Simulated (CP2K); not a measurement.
# ClF (SMILES FCl): PBE/cc-pVTZ

Aim: the energy change on altering one bond length of ClF at PBE/cc-pVTZ, from 2 runs. 

The calculation is run with CP2K 2026.2.

6 further runs of the same task are left out: 3 that didn't finish, 3 set aside as unsound or not needed.

**Measured values to compare with.**

From NIST CCCBDB, for the gas: dipole moment 0.88 D.

How close the calculation comes is told below.

## 1. The structure to begin with

The species is ClF (2 atoms), meant as a singlet with charge 0. SMILES: `FCl`. The coordinates come from a PBE0-D4/def2-TZVP relaxation.

Bond lengths: F1–Cl2 1.620 Å.

## 2. The energy at PBE/cc-pVTZ

gas.inp reads:

```
&FORCE_EVAL
  METHOD QUICKSTEP
  &DFT
    BASIS_SET_FILE_NAME ./cc_pvtz.basis
    POTENTIAL_FILE_NAME POTENTIAL
    &QS
      METHOD GAPW
      EPS_DEFAULT 1.0E-10
    &END QS
    &MGRID
      CUTOFF 280
      REL_CUTOFF 50
      NGRIDS 4
    &END MGRID
    &POISSON
      PERIODIC NONE
      POISSON_SOLVER MULTIPOLE
    &END POISSON
    &SCF
      SCF_GUESS ATOMIC
      EPS_SCF 1.0E-06
      MAX_SCF 40
      &OT
        MINIMIZER DIIS
        PRECONDITIONER FULL_ALL
      &END OT
      &OUTER_SCF
        EPS_SCF 1.0E-06
        MAX_SCF 5
      &END OUTER_SCF
    &END SCF
    &XC
      &XC_FUNCTIONAL
        &GGA_X_PBE
        &END GGA_X_PBE
        &GGA_C_PBE
        &END GGA_C_PBE
      &END XC_FUNCTIONAL
    &END XC
    &PRINT
      &MOMENTS
        PERIODIC F
        REFERENCE COM
        MAX_MOMENT 1
      &END MOMENTS
      &MO_CUBES
        NLUMO 3
        NHOMO -1
        WRITE_CUBE F
      &END MO_CUBES
      &LOWDIN ON
      &END LOWDIN
      &HIRSHFELD OFF
      &END HIRSHFELD
    &END PRINT
  &END DFT
  &SUBSYS
    &CELL
      ABC 7 7 8.6
      PERIODIC NONE
    &END CELL
    &COORD
      F      3.500000     3.500000     3.490165
      Cl     3.500000     3.500000     5.109835
    &END COORD
    &KIND F
      BASIS_SET cc-pVTZ
      POTENTIAL ALL
      LEBEDEV_GRID 194
      RADIAL_GRID 100
    &END KIND
    &KIND Cl
      BASIS_SET cc-pVTZ
      POTENTIAL ALL
      LEBEDEV_GRID 194
      RADIAL_GRID 100
    &END KIND
  &END SUBSYS
&END FORCE_EVAL
&GLOBAL
  PROJECT gas
  RUN_TYPE ENERGY
  PRINT_LEVEL MEDIUM
&END GLOBAL
```

Command:

```console
$ OMP_NUM_THREADS=1 cp2k.psmp -i gas.inp > gas.out 2>&1
```

The log of the run:

```text
CP2K| version string:                                       CP2K version 2026.2
[...]
 GLOBAL| Method name                                                        CP2K
[...]
 GLOBAL| Run type                                                         ENERGY
[...]
 DFT| Spin restricted Kohn-Sham (RKS) calculation                            RKS
 DFT| Multiplicity                                                             1
[...]
 DFT| Charge                                                                   0
[...]
 FUNCTIONAL| GGA_X_PBE:
[...]
 FUNCTIONAL| GGA_C_PBE:
[...]
 QS| Method:                                                                GAPW
[...]
 QS| Density cutoff [a.u.]:                                                140.0
[...]
 QS| Relative density cutoff [a.u.]:                                        25.0
[...]
                             - Atoms:                                          2
[...]
                             - Spherical basis functions:                     64
[...]
 Number of electrons:                                                         26
[...]
     1 OT DIIS     0.15E+00    0.4     0.28883362      -551.3914000383 -5.51E+02
[...]
     4 OT DIIS     0.15E+00    0.4     0.00000024      -559.7387897499 -1.48E-10
  *** SCF run converged in     4 steps ***
[...]
  Overlap energy of the core charge distribution:               0.00000000223007
  Self energy of the core charge distribution:               -303.40581608150745
  Core Hamiltonian energy:                                   -270.23046572483236
  Hartree energy:                                              47.17895161150946
  Exchange-correlation energy:                                 -8.65768008950235
[...]
                     Mulliken Population Analysis
 #  Atom  Element  Kind  Atomic population                           Net charge
       1     F        1          9.178871                             -0.178871
       2     Cl       2         16.821129                              0.178871
 # Total charge                             26.000000                 -0.000000
[...]
  Dipole moment [Debye]
    X=  0.2555296E-06 Y=  0.2492528E-06 Z=  0.7729059E+00  Total=      0.7729059
[...]
 WARNING : did not converge in ot_eigensolver
 number of iterations          299  exceeded maximum
 current gradient / target gradient   1.5161341796075017E-004  /    1.0000000000000001E-005
[...]
 HOMO - LUMO gap [eV] :    3.549721
 ENERGY| Total FORCE_EVAL ( QS ) energy [hartree]           -559.738789749863940
[...]
```

Run time: 20 s. Hardware: 1 thread of Arm Neoverse V2, shared host; peak memory 0.33 GiB.

## 3. The distorted shape

gas.inp reads:

```
&GLOBAL
 PROJECT gas
 RUN_TYPE ENERGY
 PRINT_LEVEL MEDIUM
&END GLOBAL
&FORCE_EVAL
 METHOD QS
 &DFT
  BASIS_SET_FILE_NAME ./cc_pvtz.basis
  POTENTIAL_FILE_NAME POTENTIAL
  &QS
   METHOD GAPW
   EPS_DEFAULT 1.0E-10
  &END QS
  ! plane-wave cutoff in Ry
  &MGRID
   CUTOFF 280
   REL_CUTOFF 50
   NGRIDS 4
  &END MGRID
  &POISSON
   PERIODIC NONE
   POISSON_SOLVER MULTIPOLE
  &END POISSON
  &SCF
   SCF_GUESS ATOMIC
   EPS_SCF 1.0E-07
   MAX_SCF 40
   &OT
    MINIMIZER CG
    PRECONDITIONER FULL_SINGLE_INVERSE
   &END OT
   &OUTER_SCF
    EPS_SCF 1.0E-07
    MAX_SCF 10
   &END OUTER_SCF
  &END SCF
  ! exchange and correlation
  &XC
   &XC_FUNCTIONAL
    &GGA_X_PBE
    &END GGA_X_PBE
    &GGA_C_PBE
    &END GGA_C_PBE
   &END XC_FUNCTIONAL
  &END XC
  ! extra output
  &PRINT
   &MOMENTS
    PERIODIC F
    REFERENCE COM
    MAX_MOMENT 1
   &END MOMENTS
   &MO_CUBES
    NLUMO 3
    NHOMO -1
    WRITE_CUBE F
   &END MO_CUBES
   &LOWDIN ON
   &END LOWDIN
   &HIRSHFELD OFF
   &END HIRSHFELD
  &END PRINT
 &END DFT
 &SUBSYS
  ! box in angstrom
  &CELL
   ABC 7 7 9.1
   PERIODIC NONE
  &END CELL
  &COORD
   F      3.500000     3.500000     3.497200
   Cl     3.500000     3.500000     5.602800
  &END COORD
  &KIND F
   BASIS_SET cc-pVTZ
   POTENTIAL ALL
   LEBEDEV_GRID 194
   RADIAL_GRID 100
  &END KIND
  &KIND Cl
   BASIS_SET cc-pVTZ
   POTENTIAL ALL
   LEBEDEV_GRID 194
   RADIAL_GRID 100
  &END KIND
 &END SUBSYS
&END FORCE_EVAL
```

Command:

```console
$ OMP_NUM_THREADS=1 cp2k.psmp -i gas.inp > gas.out 2>&1
```

The log of the run:

```text
CP2K| version string:                                       CP2K version 2026.2
[...]
 GLOBAL| Method name                                                        CP2K
[...]
 GLOBAL| Run type                                                         ENERGY
[...]
 DFT| Spin restricted Kohn-Sham (RKS) calculation                            RKS
 DFT| Multiplicity                                                             1
[...]
 DFT| Charge                                                                   0
[...]
 FUNCTIONAL| GGA_X_PBE:
[...]
 FUNCTIONAL| GGA_C_PBE:
[...]
 QS| Method:                                                                GAPW
[...]
 QS| Density cutoff [a.u.]:                                                140.0
[...]
 QS| Relative density cutoff [a.u.]:                                        25.0
[...]
                             - Atoms:                                          2
[...]
                             - Spherical basis functions:                     64
[...]
 Number of electrons:                                                         26
[...]
     1 OT CG       0.80E-01    0.4     1.21572353      -553.6838633611 -5.54E+02
[...]
    29 OT CG       0.20E-03    0.4     0.00000010      -559.6927926014 -4.55E-13
  *** SCF run converged in    29 steps ***
[...]
  Overlap energy of the core charge distribution:               0.00000000000000
  Self energy of the core charge distribution:               -303.40581608150745
  Core Hamiltonian energy:                                   -270.59492602009038
  Hartree energy:                                              47.45836439273473
  Exchange-correlation energy:                                 -8.53020831301063
[...]
                     Mulliken Population Analysis
 #  Atom  Element  Kind  Atomic population                           Net charge
       1     F        1          9.188670                             -0.188670
       2     Cl       2         16.811330                              0.188670
 # Total charge                             26.000000                 -0.000000
[...]
  Dipole moment [Debye]
    X=  0.8955338E-06 Y=  0.3233688E-06 Z=  0.1597287E+01  Total=      1.5972870
[...]
 HOMO - LUMO gap [eV] :    0.901729
 ENERGY| Total FORCE_EVAL ( QS ) energy [hartree]           -559.692792601420706
[...]
```

It took 3.5 min on 1 thread of Arm Neoverse V2, shared host; peak memory 0.33 GiB.

## 4. Outcome

Level: PBE/cc-pVTZ.

```
                                                          quantity          value
                                         first shape: total energy  -559.73879 Eh
                                        first shape: dipole moment         0.77 D
                                          first shape: HOMO energy       -7.62 eV
                                          first shape: LUMO energy       -4.07 eV
                                        first shape: HOMO–LUMO gap        3.55 eV
                                     distorted shape: total energy  -559.69279 Eh
                                    distorted shape: dipole moment         1.60 D
                                      distorted shape: HOMO energy       -8.63 eV
                                      distorted shape: LUMO energy       -7.73 eV
                                    distorted shape: HOMO–LUMO gap        0.90 eV
energy change with the F1–Cl2 bond stretched from 1.620 to 2.106 Å       1.252 eV
```

What this shows: With the F1–Cl2 bond stretched from 1.620 to 2.106 Å the energy rises by 1.25 eV (121 kJ/mol). The first shape isn't relaxed at this level, so the change isn't measured from a minimum. The measured dipole moment is 0.88 D (NIST CCCBDB); the computed value is 0.11 D (12 %) too low.
